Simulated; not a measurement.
# AlNH₃ (doublet): correlated methods under varied settings at a displaced geometry (v1)

Aim: run AlNH₃ (doublet) at one geometry under a spread of methods and options, and see what each costs and gives.

The runs use an electronic-structure code, Gaussian basis; the settings change from run to run.

25 further runs of the same task are left out: 4 for a known fault of the program, 8 that didn't finish, 13 set aside as unsound or not needed.

## Step 1: What is computed

The geometry is a PBE0/def2-TZVP stationary point (not a proven minimum) with its atoms shifted at random (size 0.040 Å).

5 atoms, charge 0, spin multiplicity 2.

Atoms are counted from 1 here; the program's logs count them from 0.

Bond lengths: Al1–N2 1.755 Å, Al1–H3 1.597 Å, Al1–H4 1.589 Å, N2–H5 1.074 Å. Angles: N2–Al1–H3 115.2°, N2–Al1–H4 115.5°, H3–Al1–H4 129.4°, Al1–N2–H5 174.7°.

## Step 2: CCSD on UHF/6-31G*

The input, in.yaml:

```yaml
crystal:
  periodic: [false, false, false]
  atoms:
    - {symbol: Al, position_ang: [0.002705, 0.004678, 0.592153]}
    - {symbol: N, position_ang: [0.001872, -0.011465, -1.163272]}
    - {symbol: H, position_ang: [0.049836, 1.455110, 1.258264]}
    - {symbol: H, position_ang: [-0.052941, -1.422233, 1.288067]}
    - {symbol: H, position_ang: [-0.095325, 0.001211, -2.232434]}
basis:
  gaussian: {orbitals: "6-31G*"}
magnetization: {spin_polarized: true, initial_magnetization: 1}
hamiltonian: {pseudopotentials: {relativity: scalar}}
correlation: {method: ccsd, electrons: outside_noble_gas}
scf: {lower_state_search: off}
output: {forces: true}
```

Launch:

```
dft run in.yaml --threads 1 --pin off --events-out ev --progress --plain --max-ram 2393MiB
```

The program printed, shortened:

```text
Functional definition: HF
  name "HF"
  cite "Fock, Z. Phys. 61, 126 (1930) doi:10.1007/BF01340294"
  parent pbe
[...]
397 factors; integrals over basis functions are off by at most 7.4e-4 eV
[...]
mean field -8121.83855905 eV, -298.4720618654 hartree, gradient 3.5e-6 eV, S^2 0.764997; 0 other end points of the search recorded, 0 dependent functions left out
6 core orbitals not correlated: weight in the atoms' cores, before any rotation towards them, 1.000 or more for the frozen orbitals, at most 0.000 for the correlated occupied ones
reference -8121.83855905 eV, -298.4720618654 hartree; 6, 5 occupied and 28, 29 virtual orbitals, 397 factors
second order -5.00543564 eV of doubles, -0.00000000 eV of singles
cycle   1  -5.51526938 eV  change   -5.1e-1 eV  update   6.8e-2
[...]
cycle  20  -5.80980479 eV  change   -9.1e-8 eV  update   1.8e-7
[...]
Total energy: -8127.64836385 eV, -298.6855682534 hartree
Relativity: scalar
Atom 0 at     0.002705     0.004678     0.592153 Å, force    -0.070232     0.097774     0.067306 eV/Å
Atom 1 at     0.001872    -0.011465    -1.163272 Å, force    -0.196148     0.033318    -2.628830 eV/Å
Atom 2 at     0.049836     1.455110     1.258264 Å, force     0.022366    -0.114918     0.057104 eV/Å
Atom 3 at    -0.052941    -1.422233     1.288067 Å, force     0.026590     0.018254     0.099525 eV/Å
Atom 4 at    -0.095325     0.001211    -2.232434 Å, force     0.217424    -0.034428     2.404895 eV/Å
Dipole moment:    -0.031416     0.000830    -0.180187 e Å
Checks for a lower state left out: starts, cluster_reference, orbital_swaps, neighbouring_geometries, increment
```

It took 2.2 s on 1 thread of Arm Neoverse V1, shared host.

From the report: ⟨S²⟩ of the determinant 0.765 (pure doublet: 0.75); correlation -5.8098 eV; T1 0.021; largest double amplitude 0.04.

## Step 3: MP2 on UHF/cc-pVDZ

Changes to in.yaml since step 2:

```diff
@@ -9,7 +9,6 @@
 basis:
-  gaussian: {orbitals: "6-31G*"}
+  gaussian: {orbitals: cc-pVDZ}
 magnetization: {spin_polarized: true, initial_magnetization: 1}
-hamiltonian: {pseudopotentials: {relativity: scalar}}
-correlation: {method: ccsd, electrons: outside_noble_gas}
-scf: {lower_state_search: off}
+correlation: {method: mp2, electrons: valence}
+accuracy: high
 output: {forces: true}
```

Same command.

The program printed, shortened:

```text
Functional definition: HF
  name "HF"
  cite "Fock, Z. Phys. 61, 126 (1930) doi:10.1007/BF01340294"
  parent pbe
[...]
996 factors; integrals over basis functions are off by at most 3.5e-9 eV
[...]
mean field -8110.86423834 eV, -298.0687630177 hartree, gradient 6.4e-8 eV, S^2 0.765864; 5 other end points of the search recorded, 0 dependent functions left out
6 core orbitals not correlated: weight in the atoms' cores, before any rotation towards them, 1.000 or more for the frozen orbitals, at most 0.000 for the correlated occupied ones
reference -8110.86423834 eV, -298.0687630177 hartree; 6, 5 occupied and 35, 36 virtual orbitals, 996 factors
second order -5.54995663 eV of doubles, -0.00000000 eV of singles
[...]
Total energy: -8116.41419497 eV, -298.2727201619 hartree
Atom 0 at     0.002705     0.004678     0.592153 Å, force    -0.072888     0.100888     0.595798 eV/Å
Atom 1 at     0.001872    -0.011465    -1.163272 Å, force    -0.203675     0.031336    -3.069714 eV/Å
Atom 2 at     0.049836     1.455110     1.258264 Å, force     0.018838    -0.268847     0.002264 eV/Å
Atom 3 at    -0.052941    -1.422233     1.288067 Å, force     0.034069     0.172556     0.039888 eV/Å
Atom 4 at    -0.095325     0.001211    -2.232434 Å, force     0.223655    -0.035934     2.431764 eV/Å
Dipole moment:    -0.027396    -0.000392    -0.202734 e Å
```

Wall time 2.2 s (1 thread of Arm Neoverse V1, shared host).

From the report: ⟨S²⟩ of the determinant 0.766 (pure doublet: 0.75).

## Step 4: NEVPT2(7,7)/STO-3G

Changes to in.yaml since step 3:

```diff
@@ -9,6 +9,4 @@
 basis:
-  gaussian: {orbitals: cc-pVDZ}
-magnetization: {spin_polarized: true, initial_magnetization: 1}
-correlation: {method: mp2, electrons: valence}
-accuracy: high
-output: {forces: true}
+  gaussian: {orbitals: STO-3G, fitting: {mean_field: def2-universal-jkfit}}
+magnetization: {spin_polarized: false, initial_magnetization: 1}
+correlation: {method: sc_nevpt2, electrons: outside_noble_gas, active_space: {window: {electrons: 7, orbitals: 7}}}
```

Launched as before.

The program printed, shortened:

```text
Functional definition: HF
  name "HF"
  cite "Fock, Z. Phys. 61, 126 (1930) doi:10.1007/BF01340294"
  parent pbe
[...]
259 factors; integrals over basis functions are off by at most 7.0e-3 eV
[...]
mean field -8011.86622674 eV, -294.4306531948 hartree, gradient 2.7e-6 eV, S^2 0.750000; 4 other end points of the search recorded, 0 dependent functions left out
reference -8011.86622674 eV, -294.4306531948 hartree; 12, 11 occupied and 5, 6 virtual orbitals, 259 factors
state -8013.41056591 eV, -294.4874066126 hartree
state -8013.41056591 eV, -294.4874066126 hartree; corrected -8014.06023837 eV, -294.5112816348 hartree
state -8013.29035950 eV, -294.4829891083 hartree
state -8013.29035950 eV, -294.4829891083 hartree; corrected -8013.97510972 eV, -294.5081532146 hartree
state -8013.41056591 eV, -294.4874066126 hartree; corrected -8014.06023837 eV, -294.5112816348 hartree
state -8012.97217138 eV, -294.4712959106 hartree
state -8012.97217138 eV, -294.4712959106 hartree; corrected -8013.84660090 eV, -294.5034306028 hartree
state -8013.41056591 eV, -294.4874066126 hartree; corrected -8014.06023837 eV, -294.5112816348 hartree
[...]
Total energy: -8014.06023837 eV, -294.5112816348 hartree
```

Wall time 7.5 s (1 thread of Arm Neoverse V1, shared host).

From the report: 1,225 determinants; active occupations 1.98, 1.97, 1.97, 1.00, 0.04, 0.03, 0.02.

## Step 5: CCSD(T) on UHF/cc-pVDZ

The input, in.yaml:

```yaml
crystal:
  periodic: [false, false, false]
  atoms:
    - {symbol: Al, position_ang: [0.002705, 0.004678, 0.592153]}
    - {symbol: N, position_ang: [0.001872, -0.011465, -1.163272]}
    - {symbol: H, position_ang: [0.049836, 1.455110, 1.258264]}
    - {symbol: H, position_ang: [-0.052941, -1.422233, 1.288067]}
    - {symbol: H, position_ang: [-0.095325, 0.001211, -2.232434]}
basis:
  gaussian: {orbitals: cc-pVDZ}
magnetization: {spin_polarized: true, initial_magnetization: 1}
correlation: {method: ccsd_t, electrons: outside_noble_gas}
accuracy: high
```

Launched as before.

The program printed, shortened:

```text
Functional definition: HF
  name "HF"
  cite "Fock, Z. Phys. 61, 126 (1930) doi:10.1007/BF01340294"
  parent pbe
[...]
996 factors; integrals over basis functions are off by at most 3.5e-9 eV
[...]
mean field -8110.86423834 eV, -298.0687630177 hartree, gradient 6.4e-8 eV, S^2 0.765864; 6 other end points of the search recorded, 0 dependent functions left out
determinant -8110.86423834 eV, -298.0687630177 hartree, with singles and doubles -8117.31490165 eV, -298.3058205219 hartree
determinant -8110.35573735 eV, -298.0500759512 hartree, with singles and doubles -8116.71084497 eV, -298.2836218484 hartree
6 core orbitals not correlated: weight in the atoms' cores, before any rotation towards them, 1.000 or more for the frozen orbitals, at most 0.000 for the correlated occupied ones
reference -8110.86423834 eV, -298.0687630177 hartree; 6, 5 occupied and 35, 36 virtual orbitals, 996 factors
second order -5.54995663 eV of doubles, -0.00000000 eV of singles
cycle   1  -6.45124721 eV  change   -5.8e-4 eV  update   1.4e-3
[...]
cycle  24  -6.45247990 eV  change   7.4e-11 eV  update   1.1e-9
perturbative correction -0.13864250 eV, -0.0050950177 hartree
Total energy: -8117.45536073 eV, -298.3109822980 hartree
```

Run time: 5 s. Hardware: 1 thread of Arm Neoverse V1, shared host.

From the report: ⟨S²⟩ of the determinant 0.766 (pure doublet: 0.75); correlation -6.5911 eV; T1 0.020; largest double amplitude 0.04.

## Step 6: The runs in one table

Where basis and cores are those of an earlier UCCSDT(Q)/cc-pVDZ run (-8117.4958 eV), and the state is the same kind, the miss against it is given.

```tsv
level	correlated	functions	energy (eV)	from UCCSDT(Q) (meV)	time
CCSD on UHF/6-31G* (relativity set)	outside noble gas	40	-8127.6484		2.2 s
MP2 on UHF/cc-pVDZ	valence	47	-8116.4142	1081.6	2.2 s
NEVPT2(7,7)/STO-3G	outside noble gas	17	-8014.0602		7.5 s
CCSD(T) on UHF/cc-pVDZ	outside noble gas	47	-8117.4554	40.4	5 s
```

## Step 7: Outcome

| quantity | value |
| --- | --- |
| runs | 4 |
| quickest | CCSD on UHF/6-31G* (relativity set), 2.2 s |
| slowest | NEVPT2(7,7)/STO-3G, 7.5 s |

What this shows: Total energies in different bases, with other cores or another treatment of relativity can't be set against each other. NEVPT2(7,7)/STO-3G took 3 times as long as CCSD on UHF/6-31G* (relativity set); the jobs differ in more than the method. Among the correlated runs with a miss given, it spans +40 to +1082 meV.
